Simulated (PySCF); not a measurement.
# B3LYP/STO-3G run of HNC (hydrogen isocyanide)

What is the energy change on altering one bond length of HNC (hydrogen isocyanide) at B3LYP/STO-3G? The job is set up through a Python script.

The calculation is run with PySCF 2.14.0.

18 further runs of the same task are left out: 7 that didn't finish, 11 set aside as unsound or not needed.

### Step 1. The system as given

HNC has 3 atoms, charge 0, and is taken as a singlet. SMILES: `[C-]#[NH+]`. The shape is that of a GFN2-xTB optimisation.

Bond lengths: C1–N2 1.158 Å, N2–H3 0.998 Å. Angles: C1–N2–H3 180.0°.

### Step 2. A single-point energy at B3LYP/STO-3G

job.py

```python
from pyscf import gto, dft

mol = gto.Mole()
mol.atom = [
    ('C', (-0.621730, 0.881050, -0.240870)),
    ('N', (0.030280, -0.042450, 0.011770)),
    ('H', (0.591450, -0.838600, 0.229100)),
]
mol.basis = 'sto-3g'
mol.verbose = 4
mol.max_memory = 1860
mol.build()

ks = dft.RKS(mol, xc='b3lyp')
ks.grids.level = 5
ks.conv_tol = 1e-10
ks.kernel()
if not ks.converged:
    ks = ks.newton().run(ks.mo_coeff, ks.mo_occ)

etot = ks.e_tot
print('E = %.10f Eh' % etot)
```

Started as:

```bash
$ OMP_NUM_THREADS=1 python job.py
```

What it wrote:

```text
PySCF version 2.14.0

[INPUT] num. atoms = 3
[INPUT] num. electrons = 14
[INPUT] charge = 0
[INPUT] spin (= nelec alpha-beta = 2S) = 0
[INPUT] symmetry False subgroup None
[INPUT] Mole.unit = angstrom
[INPUT] Symbol           X                Y                Z      unit          X                Y                Z       unit  Magmom
[INPUT]  1 C     -0.621730000000   0.881050000000  -0.240870000000 AA   -1.174899423426   1.664943202048  -0.455178331624 Bohr   0.0
[INPUT]  2 N      0.030280000000  -0.042450000000   0.011770000000 AA    0.057220907052  -0.080218873988   0.022242076486 Bohr   0.0
[INPUT]  3 H      0.591450000000  -0.838600000000   0.229100000000 AA    1.117678516374  -1.584724328060   0.432936255138 Bohr   0.0

nuclear repulsion = 24.3710962305918
number of shells = 7
number of NR pGTOs = 33
number of NR cGTOs = 11
basis = sto-3g
ecp = {}

******** <class 'pyscf.dft.rks.RKS'> ********
method = RKS
initial guess = minao
damping factor = 0
level_shift factor = 0
DIIS = <class 'pyscf.scf.diis.CDIIS'>
diis_start_cycle = 1
diis_space = 8
diis_damp = 0
SCF conv_tol = 1e-10
SCF conv_tol_grad = None
SCF max_cycles = 50
direct_scf = True
direct_scf_tol = 1e-13
XC library pyscf.dft.libxc version 7.0.0
    S. Lehtola, C. Steigemann, M. J.T. Oliveira, and M. A.L. Marques.,  SoftwareX 7, 1–5 (2018)
XC functionals = b3lyp
    P. J. Stephens, F. J. Devlin, C. F. Chabalowski, and M. J. Frisch.,  J. Phys. Chem. 98, 11623 (1994)
radial grids:
    Treutler-Ahlrichs [JCP 102, 346 (1995); DOI:10.1063/1.469408] (M4) radial grids

becke partition: Becke, JCP 88, 2547 (1988); DOI:10.1063/1.454033
pruning grids: <function nwchem_prune>
grids dens level: 5
symmetrized grids: False
atomic radii adjust function: <function treutler_atomic_radii_adjust>
small_rho_cutoff = 0
Set gradient conv threshold to 1e-05
Initial guess from minao.
tot grids = 108632
init E= -92.4166236049214
  HOMO = -0.279895577967675  LUMO = 0.0682472764721349  gap/eV = 9.47345
cycle= 1 E= -92.1536944413441  delta_E= 0.263  |g|= 0.117  |ddm|= 2.42
  HOMO = -0.203396082284713  LUMO = 0.164390259553095  gap/eV = 10.00798
cycle= 2 E= -92.1590547607929  delta_E= -0.00536  |g|= 0.0288  |ddm|= 0.28
  HOMO = -0.221718094674267  LUMO = 0.146112959755589  gap/eV = 10.00919
cycle= 3 E= -92.1594039317647  delta_E= -0.000349  |g|= 0.00343  |ddm|= 0.055
  HOMO = -0.222324052308551  LUMO = 0.146404089422566  gap/eV = 10.03360
cycle= 4 E= -92.1593994855739  delta_E= 4.45e-06  |g|= 0.00525  |ddm|= 0.00855
  HOMO = -0.221768178269298  LUMO = 0.146622665226236  gap/eV = 10.02443
cycle= 5 E= -92.159406922955  delta_E= -7.44e-06  |g|= 7.37e-05  |ddm|= 0.00525
  HOMO = -0.221765257364531  LUMO = 0.146623276945834  gap/eV = 10.02436
cycle= 6 E= -92.1594069243902  delta_E= -1.44e-09  |g|= 4.9e-06  |ddm|= 0.000101
  HOMO = -0.221765077875823  LUMO = 0.146623573075532  gap/eV = 10.02437
cycle= 7 E= -92.1594069243961  delta_E= -5.94e-12  |g|= 3.95e-07  |ddm|= 7.09e-06
  HOMO = -0.221765176055529  LUMO = 0.146623554936986  gap/eV = 10.02437
Extra cycle  E= -92.1594069243961  delta_E= 8.53e-14  |g|= 8.03e-07  |ddm|= 1.18e-06
converged SCF energy = -92.1594069243961
E = -92.1594069244 Eh
```

It took 1.6 s on 1 thread of Arm Neoverse V1, shared host; peak memory 0.15 GiB.

### Step 3. The distorted shape at the same level

input.py

```python
from pyscf import gto, dft

molecule = gto.M(
    atom='''
C     -1.143312     1.619813    -0.442972
N      0.030280    -0.042450     0.011770
H      0.591450    -0.838600     0.229100
''',
    max_memory=1860,
    charge=0,
    basis='sto-3g',
    verbose=3,
)

myscf = dft.RKS(molecule, xc='b3lyp')
myscf.conv_tol = 1e-10
myscf.grids.level = 5
myscf.kernel()
if not myscf.converged:
    myscf = myscf.newton().run(myscf.mo_coeff, myscf.mo_occ)

etot = myscf.e_tot
print(f'total energy: {etot:.8f} hartree')
```

Started as:

```bash
$ OMP_NUM_THREADS=1 python input.py
```

What it wrote:

```text
converged SCF energy = -91.7923949541601
total energy: -91.79239495 hartree
```

Wall time 2.5 s (1 thread of Arm Neoverse V1, shared host); peak memory 0.15 GiB.

### Step 4. Summary of results

Level: B3LYP/STO-3G.

| quantity | value |
| --- | --- |
| first shape: total energy | -92.15941 Eh |
| first shape: dipole moment | 2.67 D |
| first shape: HOMO energy | -6.03 eV |
| first shape: LUMO energy | 3.99 eV |
| first shape: HOMO–LUMO gap | 10.02 eV |
| distorted shape: total energy | -91.79239 Eh |
| distorted shape: dipole moment | 0.29 D |
| distorted shape: HOMO energy | -3.13 eV |
| distorted shape: LUMO energy | -0.36 eV |
| distorted shape: HOMO–LUMO gap | 2.76 eV |
| energy change with the C1–N2 bond stretched from 1.158 to 2.085 Å | 9.987 eV |

With the C1–N2 bond stretched from 1.158 to 2.085 Å the energy rises by 9.99 eV (964 kJ/mol). The first shape isn't relaxed at this level, so the change isn't measured from a minimum. A restricted reference can't describe the breaking bond well at this length. The minimal basis adds a large error of its own. Mulliken charges (first shape) run from -0.34 on N2 to +0.27 on H3. Mulliken charges (distorted shape) run from -0.31 on N2 to +0.17 on H3; they depend strongly on the basis.
